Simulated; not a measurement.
A calculation on 2H MoSe2 returned lattice constant a 3.277 Å, lattice parameter c 12.731 Å, equilibrium volume per atom 19.73 Å³/atom, formation enthalpy -0.679 eV/atom.

For reference: lattice constant a 3.289 Å (measured, 300 K, no zero-point or thermal correction; as tabulated in arXiv:1605.07067); lattice parameter c 12.927 Å (measured, 300 K, not corrected to a static lattice; as tabulated in arXiv:1605.07067).

Which level of theory produced these numbers?
A) PBE-D3(BJ)
B) HSE06
C) PBEsol-D3(BJ)
D) PBE

A, PBE-D3(BJ)

The others give: HSE06 3.282 Å, 14.597 Å, 22.69 Å³/atom, -0.761 eV/atom; PBE 3.321 Å, 15.036 Å, 23.93 Å³/atom, -0.684 eV/atom; PBEsol-D3(BJ) 3.228 Å, 12.347 Å, 18.57 Å³/atom, -0.705 eV/atom.

Unless a cell is named, each level is at its own relaxed cell (HSE06 22.69, PBE 23.93, PBE-D3(BJ) 19.73, PBEsol-D3(BJ) 18.57 Å³/atom).

The crystal itself was run without spin with HSE06, PBE, PBEsol-D3(BJ), PBE-D3(BJ); a magnetic state was not tried in these runs.

Caveats: an element that serves as reference has a cell well above its measured volume (selenium; HSE06, PBE); for a layered or molecular solid the relaxed cell lies over 5 % above the published volume, where the minimum can be shallow (HSE06, PBE); the cell comes from a level without a dispersion term, which matters for the spacing of layers, chains or molecules (HSE06, PBE). The program's density-functional and Hartree–Fock values are scalar-relativistic unless marked +SOC, with PAW data made under PBE.
